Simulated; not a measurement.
# AlCF+ (doublet): from Hartree-Fock to the top rungs, cc-pVDZ

Aim: climb from Hartree-Fock through coupled cluster for AlCF+ (doublet) at one geometry and basis, and see what each rung misses.

Method: cc-pVDZ, core rule «outside noble gas», up to 7 orbitals frozen; program: unnamed code, Gaussian basis.

The runs, in order: UHF; CCSD(T) on ROHF; CCSD(T) on UHF; BCCD(T) on ROHF; CISD as a restricted active space (open shells left free, so some higher excitations enter); CCSDT(Q) on ROHF; CCSDT(Q) on UHF.

30 further runs of the same task are left out: 6 for a known fault of the program, 11 that didn't finish, 13 set aside as unsound or not needed. Runs told in other sessions of the task aren't counted.

## (1) What is computed

The geometry is a PBE0/def2-TZVP stationary point (not a proven minimum) of the parent state, kept for this charge and spin.

3 atoms, charge 1, spin multiplicity 2.

Atoms are counted from 1 here; the program's logs count them from 0.

Bond lengths: C1–Al2 1.936 Å, Al2–F3 1.644 Å. Angles: C1–Al2–F3 180.0°.

In the tables R marks a restricted open-shell determinant and U an unrestricted one; energies count from the table's Hartree-Fock row.

## (2) UHF

Input file in.yaml:

```yaml
crystal:
  periodic: [false, false, false]
  atoms:
    - {symbol: C, position_ang: [0.000000, 0.000000, 1.838500]}
    - {symbol: Al, position_ang: [0.000000, 0.000000, -0.097400]}
    - {symbol: F, position_ang: [0.000000, 0.000000, -1.741100]}
basis:
  gaussian: {orbitals: cc-pVDZ}
total_charge: 1
magnetization: {spin_polarized: true, initial_magnetization: 1}
hamiltonian: {xc: hf}
output: {orbitals: {seedname: orbitals}}
```

Command:

```bash
$ dft run in.yaml --threads 1 --pin off --events-out ev --progress --plain --max-ram 2393MiB
```

Log:

```text
Functional definition: HF
  name "HF"
  cite "Fock, Z. Phys. 61, 126 (1930) doi:10.1007/BF01340294"
  parent pbe
  exchange = exact_x
  correlation = 0
442 factors; integrals over basis functions are off by at most 6.9e-4 eV
mean field evaluation 1: about -10299.6699 eV, gradient 4.4e1 eV
mean field evaluation 2: about -10299.6729 eV, gradient 4.4e1 eV
mean field evaluation 4: about -10307.8223 eV, gradient 3.1e0 eV
mean field evaluation 8: about -10307.9189 eV, gradient 1.5e-1 eV
mean field evaluation 16: about -10308.3978 eV, gradient 8.0e-2 eV
mean field evaluation 32: about -10307.9201 eV, gradient 3.2e-2 eV
mean field evaluation 64: about -10307.7154 eV, gradient 1.5e0 eV
mean field evaluation 96: about -10304.2512 eV, gradient 1.5e1 eV
mean field evaluation 128: about -10307.5775 eV, gradient 1.6e0 eV
mean field evaluation 160: about -10301.9250 eV, gradient 1.8e0 eV
mean field evaluation 192: about -10307.9189 eV, gradient 1.5e-1 eV
mean field evaluation 224: about -10307.9201 eV, gradient 2.4e-4 eV
mean field -10308.39820376 eV, -378.8266467047 hartree, gradient 2.5e-5 eV, S^2 1.501872; 12 other end points of the search recorded, 0 dependent functions left out
reference -10308.39820376 eV, -378.8266467047 hartree; 14, 13 occupied and 32, 33 virtual orbitals, 442 factors
Total energy: -10308.39820376 eV, -378.8266467047 hartree
```

It took 1.3 s on 1 thread of Arm Neoverse V2, shared host.

From the report: ⟨S²⟩ of the determinant 1.502 (pure doublet: 0.75). The determinant of HF (⟨S²⟩ 1.50) is far from a pure spin state, so its energy mixes those of several spin states; that is harmless only where they are near-degenerate.

## (3) CCSD(T) on ROHF

in.yaml: that of step 2 with these lines changed.

```diff
@@ -9,4 +9,4 @@
 total_charge: 1
-magnetization: {spin_polarized: true, initial_magnetization: 1}
-hamiltonian: {xc: hf}
-output: {orbitals: {seedname: orbitals}}
+magnetization: {spin_polarized: false, initial_magnetization: 1}
+correlation: {method: ccsd_t, electrons: outside_noble_gas}
+output: {forces: true}
```

Same command.

Log:

```text
Functional definition: HF
  name "HF"
  cite "Fock, Z. Phys. 61, 126 (1930) doi:10.1007/BF01340294"
  parent pbe
  exchange = exact_x
  correlation = 0
442 factors; integrals over basis functions are off by at most 6.9e-4 eV
mean field evaluation 1: about -10299.5657 eV, gradient 6.3e1 eV
mean field evaluation 2: about -10299.5685 eV, gradient 6.3e1 eV
mean field evaluation 4: about -10306.1911 eV, gradient 2.2e1 eV
mean field evaluation 8: about -10307.8323 eV, gradient 2.0e-1 eV
mean field evaluation 16: about -10306.1860 eV, gradient 2.2e1 eV
mean field evaluation 32: about -10307.8314 eV, gradient 5.0e-2 eV
mean field evaluation 64: about -10306.1694 eV, gradient 1.9e-5 eV
mean field evaluation 96: about -10306.0514 eV, gradient 2.6e0 eV
mean field evaluation 128: about -10303.9310 eV, gradient 3.7e-1 eV
mean field evaluation 160: about -10300.3595 eV, gradient 2.2e0 eV
mean field evaluation 192: about -10300.4813 eV, gradient 1.7e0 eV
mean field evaluation 224: about -10307.8308 eV, gradient 2.8e-3 eV
mean field evaluation 256: about -10300.7087 eV, gradient 4.7e1 eV
mean field evaluation 288: about -10303.8967 eV, gradient 3.2e-3 eV
mean field evaluation 320: about -10298.4652 eV, gradient 2.3e0 eV
mean field evaluation 352: about -10299.5997 eV, gradient 4.6e-1 eV
mean field evaluation 384: about -10302.9273 eV, gradient 1.6e1 eV
mean field evaluation 416: about -10307.8308 eV, gradient 1.1e-2 eV
mean field -10307.83078960 eV, -378.8057946192 hartree, gradient 2.1e-6 eV, S^2 0.750000; 6 other end points of the search recorded, 0 dependent functions left out
mean field evaluation 448: about -10303.2555 eV, gradient 3.8e1 eV
mean field evaluation 480: about -10308.0781 eV, gradient 1.0e0 eV
mean field evaluation 512: about -10307.9199 eV, gradient 3.8e-2 eV
mean field evaluation 544: about -10307.7372 eV, gradient 7.0e-2 eV
mean field evaluation 576: about -10301.0883 eV, gradient 7.2e-1 eV
determinant -10307.83078960 eV, -378.8057946192 hartree, with singles and doubles -10316.86962780 eV, -379.1379657961 hartree
determinant -10306.16937099 eV, -378.7447386112 hartree, with singles and doubles -10315.14548662 eV, -379.0746047766 hartree
unrestricted determinant -10308.39820376 eV, -378.8266467047 hartree, S^2 1.5019
7 core orbitals not correlated: weight in the atoms' cores, before any rotation towards them, 1.000 or more for the frozen orbitals, at most 0.000 for the correlated occupied ones
reference -10307.83078960 eV, -378.8057946192 hartree; 7, 6 occupied and 32, 33 virtual orbitals, 442 factors
second order -8.22089397 eV of doubles, -0.05894258 eV of singles
cycle   1  -9.04114309 eV  change   -2.3e-3 eV  update   2.9e-3
cycle   2  -9.04082600 eV  change    3.2e-4 eV  update   2.2e-3
cycle   3  -9.04162345 eV  change   -8.0e-4 eV  update   1.6e-3
cycle   4  -9.04249287 eV  change   -8.7e-4 eV  update   4.3e-4
cycle   5  -9.04327489 eV  change   -7.8e-4 eV  update   2.5e-4
cycle   6  -9.04357116 eV  change   -3.0e-4 eV  update   7.9e-5
cycle   7  -9.04360422 eV  change   -3.3e-5 eV  update   4.0e-5
cycle   8  -9.04356673 eV  change    3.7e-5 eV  update   2.2e-5
cycle   9  -9.04354490 eV  change    2.2e-5 eV  update   8.6e-6
cycle  10  -9.04354043 eV  change    4.5e-6 eV  update   4.0e-6
cycle  11  -9.04354399 eV  change   -3.6e-6 eV  update   1.8e-6
cycle  12  -9.04354474 eV  change   -7.5e-7 eV  update   8.9e-7
cycle  13  -9.04354448 eV  change    2.6e-7 eV  update   5.7e-7
perturbative correction -0.22305153 eV, -0.0081969926 hartree
the calculation of the forces begins
Total energy: -10317.09738562 eV, -379.1463357416 hartree
Atom 0 at     0.000000     0.000000     1.838500 Å, force    -0.000000     0.000000     2.670332 eV/Å
Atom 1 at     0.000000     0.000000    -0.097400 Å, force     0.000000     0.000000    -2.150216 eV/Å
Atom 2 at     0.000000     0.000000    -1.741100 Å, force    -0.000000     0.000000    -0.520116 eV/Å
Dipole moment:     0.000000    -0.000000     0.679201 e Å
```

Wall time 6 s (1 thread of Arm Neoverse V2, shared host).

From the report: correlation -9.2666 eV; T1 0.023; largest double amplitude 0.10.

## (4) CCSD(T) on UHF

in.yaml: that of step 3 with these lines changed.

```diff
@@ -9,3 +9,3 @@
 total_charge: 1
-magnetization: {spin_polarized: false, initial_magnetization: 1}
+magnetization: {spin_polarized: true, initial_magnetization: 1}
 correlation: {method: ccsd_t, electrons: outside_noble_gas}
```

The command is unchanged.

Log:

```text
Functional definition: HF
  name "HF"
  cite "Fock, Z. Phys. 61, 126 (1930) doi:10.1007/BF01340294"
  parent pbe
  exchange = exact_x
  correlation = 0
442 factors; integrals over basis functions are off by at most 6.9e-4 eV
mean field evaluation 1: about -10299.6699 eV, gradient 4.4e1 eV
mean field evaluation 2: about -10299.6729 eV, gradient 4.4e1 eV
mean field evaluation 4: about -10307.8223 eV, gradient 3.1e0 eV
mean field evaluation 8: about -10307.9189 eV, gradient 1.5e-1 eV
mean field evaluation 16: about -10308.3978 eV, gradient 8.3e-2 eV
mean field evaluation 32: about -10307.9201 eV, gradient 3.2e-2 eV
mean field evaluation 64: about -10307.9166 eV, gradient 1.2e-2 eV
mean field evaluation 96: about -10307.9205 eV, gradient 7.3e-2 eV
mean field evaluation 128: about -10303.1558 eV, gradient 9.3e0 eV
mean field evaluation 160: about -10301.2928 eV, gradient 7.3e-1 eV
mean field evaluation 192: about -10300.1723 eV, gradient 1.2e1 eV
mean field evaluation 224: about -10300.1116 eV, gradient 5.8e0 eV
mean field evaluation 256: about -10304.2743 eV, gradient 8.1e-1 eV
mean field evaluation 288: about -10308.0136 eV, gradient 2.2e0 eV
mean field evaluation 320: about -10308.3982 eV, gradient 4.6e-3 eV
mean field evaluation 352: about -10298.4019 eV, gradient 1.1e1 eV
mean field evaluation 384: about -10308.2240 eV, gradient 8.6e-1 eV
mean field evaluation 416: about -10306.2973 eV, gradient 2.2e-2 eV
mean field evaluation 448: about -10302.4953 eV, gradient 1.1e0 eV
mean field evaluation 480: about -10301.9737 eV, gradient 2.8e-1 eV
mean field evaluation 512: about -10307.7345 eV, gradient 3.2e-1 eV
mean field evaluation 544: about -10307.5798 eV, gradient 1.4e-2 eV
mean field evaluation 576: about -10301.2815 eV, gradient 4.8e-4 eV
mean field evaluation 608: about -10301.0987 eV, gradient 1.1e-1 eV
mean field evaluation 640: about -10301.1181 eV, gradient 1.5e-3 eV
mean field evaluation 672: about -10300.9728 eV, gradient 2.5e-4 eV
mean field evaluation 704: about -10300.9673 eV, gradient 4.5e-2 eV
mean field evaluation 736: about -10300.5286 eV, gradient 7.0e0 eV
mean field evaluation 768: about -10307.6748 eV, gradient 1.3e0 eV
mean field evaluation 800: about -10307.9185 eV, gradient 1.7e-1 eV
mean field evaluation 832: about -10307.5798 eV, gradient 1.1e-2 eV
mean field evaluation 864: about -10304.2759 eV, gradient 1.2e-1 eV
mean field evaluation 896: about -10304.1549 eV, gradient 2.8e-1 eV
mean field evaluation 928: about -10303.4495 eV, gradient 4.5e-4 eV
mean field evaluation 960: about -10307.5384 eV, gradient 4.5e0 eV
mean field evaluation 992: about -10307.5798 eV, gradient 1.5e-3 eV
mean field evaluation 1024: about -10307.8955 eV, gradient 4.2e-1 eV
mean field evaluation 1056: about -10307.5772 eV, gradient 1.4e0 eV
mean field evaluation 1088: about -10306.2969 eV, gradient 9.4e-2 eV
mean field evaluation 1120: about -10303.9545 eV, gradient 1.3e-2 eV
mean field evaluation 1152: about -10305.6039 eV, gradient 2.3e0 eV
mean field evaluation 1184: about -10307.9201 eV, gradient 1.9e-3 eV
mean field evaluation 1216: about -10306.1854 eV, gradient 2.3e0 eV
mean field evaluation 1248: about -10307.6778 eV, gradient 1.0e0 eV
mean field evaluation 1280: about -10304.2748 eV, gradient 3.1e-2 eV
mean field evaluation 1312: about -10303.0725 eV, gradient 9.8e-1 eV
mean field evaluation 1344: about -10303.1200 eV, gradient 5.4e-4 eV
mean field -10308.39820376 eV, -378.8266467047 hartree, gradient 3.4e-6 eV, S^2 1.501872; 17 other end points of the search recorded, 0 dependent functions left out
determinant -10308.39820376 eV, -378.8266467047 hartree, with singles and doubles -10316.90131810 eV, -379.1391303932 hartree
determinant -10307.73732474 eV, -378.8023598489 hartree, with singles and doubles -10316.34040855 eV, -379.1185173475 hartree
determinant -10307.57975877 eV, -378.7965694062 hartree, with singles and doubles -10316.26254181 eV, -379.1156557978 hartree
determinant -10306.29731195 eV, -378.7494403551 hartree, with singles and doubles -10315.15019407 eV, -379.0747777720 hartree
determinant -10307.92009774 eV, -378.8090766327 hartree, with singles and doubles -10316.87213345 eV, -379.1380578772 hartree
determinant -10308.39820376 eV, -378.8266467047 hartree, with singles and doubles -10316.94506060 eV, -379.1407379006 hartree
determinant -10307.92009774 eV, -378.8090766327 hartree, with singles and doubles -10316.87716596 eV, -379.1382428183 hartree
7 core orbitals not correlated: weight in the atoms' cores, before any rotation towards them, 1.000 or more for the frozen orbitals, at most 0.000 for the correlated occupied ones
reference -10308.39820376 eV, -378.8266467047 hartree; 7, 6 occupied and 32, 33 virtual orbitals, 442 factors
second order -7.78995439 eV of doubles, -0.00000000 eV of singles
cycle   1  -8.54685524 eV  change    1.6e-6 eV  update   6.8e-6
cycle   2  -8.54685603 eV  change   -7.9e-7 eV  update   6.2e-6
cycle   3  -8.54685617 eV  change   -1.4e-7 eV  update   5.9e-6
cycle   4  -8.54685727 eV  change   -1.1e-6 eV  update   5.1e-6
cycle   5  -8.54686038 eV  change   -3.1e-6 eV  update   4.5e-6
cycle   6  -8.54686053 eV  change   -1.5e-7 eV  update   3.6e-6
cycle   7  -8.54686212 eV  change   -1.6e-6 eV  update   3.1e-6
cycle   8  -8.54686416 eV  change   -2.0e-6 eV  update   2.3e-6
cycle   9  -8.54686490 eV  change   -7.4e-7 eV  update   1.5e-6
cycle  10  -8.54686532 eV  change   -4.2e-7 eV  update   6.9e-7
cycle  11  -8.54686509 eV  change    2.3e-7 eV  update   3.8e-7
perturbative correction -0.25403792 eV, -0.0093357215 hartree
WARN: the results are in doubt because among natural orbitals the method converges to other amplitudes
the calculation of the forces begins
WARN: the results are in doubt because the forces break the atoms' symmetry
Total energy: -10317.19910677 eV, -379.1500739249 hartree
Atom 0 at     0.000000     0.000000     1.838500 Å, force     0.007931     0.000000     0.366319 eV/Å
Atom 1 at     0.000000     0.000000    -0.097400 Å, force    -0.017273    -0.000000     0.023496 eV/Å
Atom 2 at     0.000000     0.000000    -1.741100 Å, force     0.009342     0.000000    -0.389815 eV/Å
Dipole moment:     0.001343     0.000000     0.622264 e Å
In doubt: the forces break the atoms' symmetry
In doubt: among natural orbitals the method converges to other amplitudes
```

Run time: 11 s. Hardware: 1 thread of Arm Neoverse V2, shared host.

From the report: ⟨S²⟩ of the determinant 1.502 (pure doublet: 0.75); correlation -8.8009 eV; T1 0.024; largest double amplitude 0.13. The determinant of CCSD(T) (⟨S²⟩ 1.50) is far from a pure spin state, so its energy mixes those of several spin states; high orders of coupled cluster remove much of that, low ones don't. Mind the lines of doubt at the end of the log.

## (5) BCCD(T) on ROHF

in.yaml: that of step 4 with these lines changed.

```diff
@@ -9,4 +9,3 @@
 total_charge: 1
-magnetization: {spin_polarized: true, initial_magnetization: 1}
-correlation: {method: ccsd_t, electrons: outside_noble_gas}
-output: {forces: true}
+magnetization: {spin_polarized: false, initial_magnetization: 1}
+correlation: {method: bccd_t, electrons: outside_noble_gas}
```

The command is unchanged.

Log:

```text
Functional definition: HF
  name "HF"
  cite "Fock, Z. Phys. 61, 126 (1930) doi:10.1007/BF01340294"
  parent pbe
  exchange = exact_x
  correlation = 0
442 factors; integrals over basis functions are off by at most 6.9e-4 eV
mean field evaluation 1: about -10299.5657 eV, gradient 6.3e1 eV
mean field evaluation 2: about -10299.5685 eV, gradient 6.3e1 eV
mean field evaluation 4: about -10306.1911 eV, gradient 2.2e1 eV
mean field evaluation 8: about -10307.8323 eV, gradient 2.0e-1 eV
mean field evaluation 16: about -10306.1860 eV, gradient 2.2e1 eV
mean field evaluation 32: about -10307.8314 eV, gradient 5.0e-2 eV
mean field evaluation 64: about -10306.1694 eV, gradient 1.9e-5 eV
mean field evaluation 96: about -10306.0514 eV, gradient 2.6e0 eV
mean field evaluation 128: about -10303.9310 eV, gradient 3.7e-1 eV
mean field evaluation 160: about -10300.3595 eV, gradient 2.2e0 eV
mean field evaluation 192: about -10300.4813 eV, gradient 1.7e0 eV
mean field evaluation 224: about -10307.8308 eV, gradient 2.8e-3 eV
mean field evaluation 256: about -10300.7087 eV, gradient 4.7e1 eV
mean field evaluation 288: about -10303.8967 eV, gradient 3.2e-3 eV
mean field evaluation 320: about -10298.4652 eV, gradient 2.3e0 eV
mean field evaluation 352: about -10299.5997 eV, gradient 4.6e-1 eV
mean field evaluation 384: about -10302.9273 eV, gradient 1.6e1 eV
mean field evaluation 416: about -10307.8308 eV, gradient 1.1e-2 eV
mean field -10307.83078960 eV, -378.8057946192 hartree, gradient 2.1e-6 eV, S^2 0.750000; 6 other end points of the search recorded, 0 dependent functions left out
mean field evaluation 448: about -10303.2555 eV, gradient 3.8e1 eV
mean field evaluation 480: about -10308.0781 eV, gradient 1.0e0 eV
mean field evaluation 512: about -10307.9199 eV, gradient 3.8e-2 eV
mean field evaluation 544: about -10307.7372 eV, gradient 7.0e-2 eV
mean field evaluation 576: about -10301.0883 eV, gradient 7.2e-1 eV
determinant -10307.83078960 eV, -378.8057946192 hartree, with singles and doubles -10316.86962780 eV, -379.1379657961 hartree
determinant -10306.16937099 eV, -378.7447386112 hartree, with singles and doubles -10315.14548662 eV, -379.0746047766 hartree
unrestricted determinant -10308.39820376 eV, -378.8266467047 hartree, S^2 1.5019
7 core orbitals not correlated: weight in the atoms' cores, before any rotation towards them, 1.000 or more for the frozen orbitals, at most 0.000 for the correlated occupied ones
reference -10307.83078960 eV, -378.8057946192 hartree; 7, 6 occupied and 32, 33 virtual orbitals, 442 factors
second order -8.22089397 eV of doubles, -0.05894258 eV of singles
cycle   1  -9.00894610 eV  change    3.0e-2 eV  update   1.4e-2
cycle   2  -9.00993888 eV  change   -9.9e-4 eV  update   4.6e-3
cycle   3  -9.01242137 eV  change   -2.5e-3 eV  update   2.4e-3
cycle   4  -9.01077474 eV  change    1.6e-3 eV  update   1.3e-3
cycle   5  -9.01197102 eV  change   -1.2e-3 eV  update   7.8e-4
cycle   6  -9.01269036 eV  change   -7.2e-4 eV  update   3.6e-4
cycle   7  -9.01283966 eV  change   -1.5e-4 eV  update   1.5e-4
cycle   8  -9.01289526 eV  change   -5.6e-5 eV  update   6.8e-5
cycle   9  -9.01291741 eV  change   -2.2e-5 eV  update   3.0e-5
cycle  10  -9.01292739 eV  change   -1.0e-5 eV  update   1.7e-5
cycle  11  -9.01292527 eV  change    2.1e-6 eV  update   9.1e-6
perturbative correction -0.25778090 eV, -0.0094732733 hartree
Total energy: -10317.10149577 eV, -379.1464867871 hartree
```

Run time: 3.5 s. Hardware: 1 thread of Arm Neoverse V2, shared host.

From the report: correlation -9.2707 eV; largest double amplitude 0.10.

## (6) CISD as a restricted active space (open shells left free, so some higher excitations enter)

in.yaml: that of step 5 with these lines changed.

```diff
@@ -10,2 +10,2 @@
 magnetization: {spin_polarized: false, initial_magnetization: 1}
-correlation: {method: bccd_t, electrons: outside_noble_gas}
+correlation: {active_space: {ras: {orbitals: [6, 1, 32], electrons: 13, max_holes: 2, max_particles: 2}, fixed_orbitals: true}}
```

Same command.

Log:

```text
Functional definition: HF
  name "HF"
  cite "Fock, Z. Phys. 61, 126 (1930) doi:10.1007/BF01340294"
  parent pbe
  exchange = exact_x
  correlation = 0
442 factors; integrals over basis functions are off by at most 6.9e-4 eV
mean field evaluation 1: about -10299.5657 eV, gradient 6.3e1 eV
mean field evaluation 2: about -10299.5685 eV, gradient 6.3e1 eV
mean field evaluation 4: about -10306.1911 eV, gradient 2.2e1 eV
mean field evaluation 8: about -10307.8323 eV, gradient 2.0e-1 eV
mean field evaluation 16: about -10306.1712 eV, gradient 7.6e-2 eV
mean field evaluation 32: about -10306.9914 eV, gradient 2.5e0 eV
mean field evaluation 64: about -10306.1860 eV, gradient 2.2e1 eV
mean field -10307.83078960 eV, -378.8057946192 hartree, gradient 2.1e-6 eV, S^2 0.750000; 6 other end points of the search recorded, 0 dependent functions left out
reference -10307.83078960 eV, -378.8057946192 hartree; 14, 13 occupied and 32, 33 virtual orbitals, 442 factors
state -10316.07023766 eV, -379.1085887504 hartree
Total energy: -10316.07023766 eV, -379.1085887504 hartree
```

It took 3.4 s on 1 thread of Arm Neoverse V2, shared host.

From the report: 25,939 determinants.

(Continued in part 2 of 2.)
